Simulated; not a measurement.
# AlPH (doublet): one geometry, many settings at scale of all distances = 1.000

What do other methods and options give for AlPH (doublet) at this geometry, and how long do they take?

The runs use an electronic-structure code, Gaussian basis; the settings change from run to run.

23 further runs of the same task are left out: 1 for a mislabelled method, 19 that didn't finish, 3 set aside as unsound or not needed.

## (1) The system

The geometry derives from a PBE0/def2-TZVP stationary point (not a proven minimum). All distances are scaled together.

3 atoms, charge 0, spin multiplicity 2.

Atoms are counted from 1 here; the program's logs count them from 0.

Bond lengths: Al1–P2 2.144 Å, Al1–H3 1.581 Å. Angles: P2–Al1–H3 180.0°.

As a file:

```
Al    0.00000    0.00000    0.18760
P     0.00000    0.00000   -1.95660
H     0.00000    0.00000    1.76900
```

## (2) CISD/6-31++G**

in.yaml

```yaml
crystal:
  periodic: [false, false, false]
  atoms:
    - {symbol: Al, position_ang: [0.000000, 0.000000, 0.187600]}
    - {symbol: P, position_ang: [0.000000, 0.000000, -1.956600]}
    - {symbol: H, position_ang: [0.000000, 0.000000, 1.769000]}
basis:
  gaussian: {orbitals: "6-31++G**"}
magnetization: {spin_polarized: false, initial_magnetization: 1}
correlation: {active_space: {ras: {orbitals: [4, 1, 37], electrons: 9, max_holes: 2, max_particles: 2}, fixed_orbitals: true}}
scf: {lower_state_search: off}
```

Command:

```bash
$ dft run in.yaml --threads 1 --pin off --events-out ev --progress --plain --max-ram 2393MiB
```

Standard output:

```text
Functional definition: HF
  name "HF"
  cite "Fock, Z. Phys. 61, 126 (1930) doi:10.1007/BF01340294"
  parent pbe
  exchange = exact_x
  correlation = 0
these checks for a lower state are left out or cut short: stability, starts, cluster_reference, orbital_swaps, neighbouring_geometries, increment
432 factors; integrals over basis functions are off by at most 1.3e-3 eV
mean field evaluation 1: about -15867.3031 eV, gradient 1.2e1 eV
mean field evaluation 2: about -15867.3191 eV, gradient 1.2e1 eV
mean field evaluation 4: about -15868.1900 eV, gradient 1.9e0 eV
mean field evaluation 8: about -15868.2220 eV, gradient 1.8e-1 eV
mean field -15868.22301620 eV, -583.1464399776 hartree, gradient 4.7e-6 eV, S^2 0.750000; 0 other end points of the search recorded, 0 dependent functions left out
reference -15868.22301620 eV, -583.1464399776 hartree; 15, 14 occupied and 37, 38 virtual orbitals, 432 factors
state -15872.57045410 eV, -583.3062053735 hartree
Total energy: -15872.57045410 eV, -583.3062053735 hartree
Checks for a lower state left out: stability, starts, cluster_reference, orbital_swaps, neighbouring_geometries, increment
```

Wall time 1.7 s (1 thread of Arm Neoverse V1, shared host).

From the report: 17,241 determinants.

## (3) MP2 on ROHF/6-31G

in.yaml

```yaml
crystal:
  periodic: [false, false, false]
  atoms:
    - {symbol: Al, position_ang: [0.000000, 0.000000, 0.187600]}
    - {symbol: P, position_ang: [0.000000, 0.000000, -1.956600]}
    - {symbol: H, position_ang: [0.000000, 0.000000, 1.769000]}
basis:
  gaussian: {orbitals: 6-31G}
magnetization: {spin_polarized: false, initial_magnetization: 1}
hamiltonian: {pseudopotentials: {relativity: none}}
correlation: {method: mp2, electrons: outside_noble_gas}
```

Launched as before.

Standard output, shortened:

```text
Functional definition: HF
  name "HF"
  cite "Fock, Z. Phys. 61, 126 (1930) doi:10.1007/BF01340294"
  parent pbe
[...]
310 factors; integrals over basis functions are off by at most 1.3e-4 eV
[...]
mean field -15867.15779347 eV, -583.1072937642 hartree, gradient 2.3e-6 eV, S^2 0.750000; 4 other end points of the search recorded, 0 dependent functions left out
[...]
10 core orbitals not correlated: weight in the atoms' cores, before any rotation towards them, 1.000 or more for the frozen orbitals, at most 0.000 for the correlated occupied ones
reference -15867.15779347 eV, -583.1072937642 hartree; 5, 4 occupied and 13, 14 virtual orbitals, 310 factors
second order -2.10086418 eV of doubles, -0.00919516 eV of singles
Total energy: -15869.26785281 eV, -583.1848370145 hartree
```

Run time: 0.48 s. Hardware: 1 thread of Arm Neoverse V1, shared host.

## (4) MRCISD+Q(1,2)/6-31G

in.yaml, as its differences from that of step 3:

```diff
@@ -9,3 +9,2 @@
 magnetization: {spin_polarized: false, initial_magnetization: 1}
-hamiltonian: {pseudopotentials: {relativity: none}}
-correlation: {method: mp2, electrons: outside_noble_gas}
+correlation: {method: fic_mrcisd_q, electrons: all, active_space: {window: {electrons: 1, orbitals: 2}}}
```

Launched as before.

Standard output, shortened:

```text
Functional definition: HF
  name "HF"
  cite "Fock, Z. Phys. 61, 126 (1930) doi:10.1007/BF01340294"
  parent pbe
[...]
310 factors; integrals over basis functions are off by at most 1.3e-4 eV
[...]
mean field -15867.15779347 eV, -583.1072937642 hartree, gradient 2.3e-6 eV, S^2 0.750000; 4 other end points of the search recorded, 0 dependent functions left out
reference -15867.15779347 eV, -583.1072937642 hartree; 15, 14 occupied and 13, 14 virtual orbitals, 310 factors
state -15867.15779347 eV, -583.1072937642 hartree
contracted CI cycle   1: correlation 0.00000000 eV, 0.0000000000 hartree, residual 1.17e1 eV
contracted CI cycle   2: correlation -2.44129794 eV, -0.0897160447 hartree, residual 2.31e0 eV
contracted CI cycle   3: correlation -2.62370470 eV, -0.0964193693 hartree, residual 8.77e-1 eV
contracted CI cycle   4: correlation -2.65006164 eV, -0.0973879690 hartree, residual 3.50e-1 eV
contracted CI cycle   5: correlation -2.65302766 eV, -0.0974969681 hartree, residual 1.23e-1 eV
contracted CI cycle   6: correlation -2.65336296 eV, -0.0975092902 hartree, residual 3.48e-2 eV
contracted CI cycle   7: correlation -2.65340259 eV, -0.0975107467 hartree, residual 1.47e-2 eV
contracted CI cycle   8: correlation -2.65340819 eV, -0.0975109525 hartree, residual 5.93e-3 eV
contracted CI cycle   9: correlation -2.65340887 eV, -0.0975109774 hartree, residual 1.80e-3 eV
state -15867.15779347 eV, -583.1072937642 hartree; corrected -15870.07670687 eV, -583.2145618530 hartree
WARN: 1 active orbitals are nearly empty or full. The corrections depend on them more than the energy does, and are more stable in an active space without them
Total energy: -15870.07670687 eV, -583.2145618530 hartree
```

Wall time 0.84 s (1 thread of Arm Neoverse V1, shared host).

From the report: 1 determinant; active occupations 1.00, 0.00. The report marks this result as in doubt.

## (5) CCSDT on UHF/6-31G*

in.yaml

```yaml
crystal:
  periodic: [false, false, false]
  atoms:
    - {symbol: Al, position_ang: [0.000000, 0.000000, 0.187600]}
    - {symbol: P, position_ang: [0.000000, 0.000000, -1.956600]}
    - {symbol: H, position_ang: [0.000000, 0.000000, 1.769000]}
basis:
  gaussian: {orbitals: "6-31G*"}
magnetization: {spin_polarized: true, initial_magnetization: 1}
correlation: {method: ccsdt, electrons: outside_noble_gas}
scf: {omitted_lower_state_checks: [cluster_reference]}
output: {forces: true}
```

Launched as before.

Standard output, shortened:

```text
Functional definition: HF
  name "HF"
  cite "Fock, Z. Phys. 61, 126 (1930) doi:10.1007/BF01340294"
  parent pbe
[...]
641 factors; integrals over basis functions are off by at most 1.3e-7 eV
[...]
mean field -15868.23449432 eV, -583.1468617906 hartree, gradient 2.1e-6 eV, S^2 0.813558; 10 other end points of the search recorded, 0 dependent functions left out
10 core orbitals not correlated: weight in the atoms' cores, before any rotation towards them, 1.000 or more for the frozen orbitals, at most 0.000 for the correlated occupied ones
reference -15868.23449432 eV, -583.1468617906 hartree; 5, 4 occupied and 25, 26 virtual orbitals, 641 factors
second order -3.63344676 eV of doubles, -0.00000000 eV of singles
cycle   1  -4.10674571 eV  change   -4.7e-1 eV  update   9.7e-2
[...]
cycle  22  -4.64962401 eV  change    5.9e-8 eV  update   2.8e-7
[...]
Total energy: -15872.88411833 eV, -583.3177323213 hartree
Atom 0 at     0.000000     0.000000     0.187600 Å, force     0.000000    -0.000000     0.270376 eV/Å
Atom 1 at     0.000000     0.000000    -1.956600 Å, force     0.000000     0.000000    -0.469894 eV/Å
Atom 2 at     0.000000     0.000000     1.769000 Å, force    -0.000000     0.000000     0.199518 eV/Å
Dipole moment:    -0.000000     0.000000     0.498136 e Å
Checks for a lower state left out: cluster_reference
```

It took 35 s on 1 thread of Arm Neoverse V1, shared host; peak memory 0.42 GiB.

From the report: ⟨S²⟩ of the determinant 0.814 (pure doublet: 0.75); correlation -4.6496 eV; T1 0.038; largest double amplitude 0.12.

## (6) MRCISD+Q(relaxed)(1,7)/6-31G

in.yaml

```yaml
crystal:
  periodic: [false, false, false]
  atoms:
    - {symbol: Al, position_ang: [0.000000, 0.000000, 0.187600]}
    - {symbol: P, position_ang: [0.000000, 0.000000, -1.956600]}
    - {symbol: H, position_ang: [0.000000, 0.000000, 1.769000]}
basis:
  gaussian: {orbitals: 6-31G, fitting: {mean_field: def2-universal-jkfit}}
magnetization: {spin_polarized: false, initial_magnetization: 1}
correlation: {method: fic_mrcisd_q_relaxed, electrons: valence, active_space: {window: {electrons: 1, orbitals: 7}, states: [{multiplicity: 2, weights: [1, 0.5, 1, 0.5]}]}}
accuracy: high
```

Launched as before.

Standard output, shortened:

```text
Functional definition: HF
  name "HF"
  cite "Fock, Z. Phys. 61, 126 (1930) doi:10.1007/BF01340294"
  parent pbe
[...]
274 factors; integrals over basis functions are off by at most 9.0e-2 eV
[...]
mean field -15867.15773220 eV, -583.1072915125 hartree, gradient 2.2e-8 eV, S^2 0.750000; 4 other end points of the search recorded, 0 dependent functions left out
reference -15867.15773220 eV, -583.1072915125 hartree; 15, 14 occupied and 13, 14 virtual orbitals, 274 factors
state -15866.86700418 eV, -583.0966074549 hartree
state -15863.28213889 eV, -582.9648660855 hartree
state -15862.91398900 eV, -582.9513368264 hartree
state -15862.86954307 eV, -582.9497034685 hartree
contracted CI cycle   1: correlation 0.00000000 eV, 0.0000000000 hartree, residual 9.39e0 eV
contracted CI cycle   2: correlation -2.46891802 eV, -0.0907310637 hartree, residual 2.39e0 eV
contracted CI cycle   3: correlation -2.70202700 eV, -0.0992976608 hartree, residual 7.75e-1 eV
[...]
contracted CI cycle 192: correlation -2.58652999 eV, -0.0950532237 hartree, residual 4.67e-8 eV
contracted CI cycle 193: correlation -2.58652999 eV, -0.0950532237 hartree, residual 2.49e-8 eV
contracted CI cycle 194: correlation -2.58652999 eV, -0.0950532237 hartree, residual 4.29e-8 eV
contracted CI cycle 195: correlation -2.58652999 eV, -0.0950532237 hartree, residual 7.88e-8 eV
contracted CI cycle 196: correlation -2.58652999 eV, -0.0950532237 hartree, residual 1.03e-7 eV
contracted CI cycle 197: correlation -2.58652999 eV, -0.0950532237 hartree, residual 2.50e-8 eV
contracted CI cycle 198: correlation -2.58652999 eV, -0.0950532237 hartree, residual 1.66e-8 eV
contracted CI cycle 199: correlation -2.58652999 eV, -0.0950532237 hartree, residual 1.86e-8 eV
contracted CI cycle 200: correlation -2.58652999 eV, -0.0950532237 hartree, residual 1.65e-8 eV
state -15862.86954307 eV, -582.9497034685 hartree; corrected -15866.18044781 eV, -583.0713769737 hartree
WARN: 3 active orbitals are nearly empty or full. The corrections depend on them more than the energy does, and are more stable in an active space without them
Total energy: -15867.57149616 eV, -583.1224970577 hartree
```

Run time: 20 s. Hardware: 1 thread of Arm Neoverse V1, shared host.

From the report: 7 determinants; active occupations (of the averaged states) 0.33, 0.33, 0.17, 0.17, 0.00, 0.00, 0.00. The report marks this result as in doubt.

## (7) The runs in one table

 † marks a result that the program doubts.

```tsv
level	correlated	functions	energy (eV)	time
CISD/6-31++G**	valence	52	-15872.5705	1.7 s
MP2 on ROHF/6-31G	outside noble gas	28	-15869.2679	0.48 s
MRCISD+Q(1,2)/6-31G †	all	28	-15870.0767	0.84 s
CCSDT on UHF/6-31G*	outside noble gas	40	-15872.8841	35 s
MRCISD+Q(relaxed)(1,7)/6-31G (mean of several states) †	valence	28	-15867.5715	20 s
```

## (8) Results

| quantity | value |
| --- | --- |
| runs | 5 |
| quickest | MP2 on ROHF/6-31G, 0.48 s |
| slowest | CCSDT on UHF/6-31G*, 35 s |

In words: Total energies in different bases, with other cores or another treatment of relativity can't be set against each other. CCSDT on UHF/6-31G* took 73 times as long as MP2 on ROHF/6-31G; the jobs differ in more than the method.
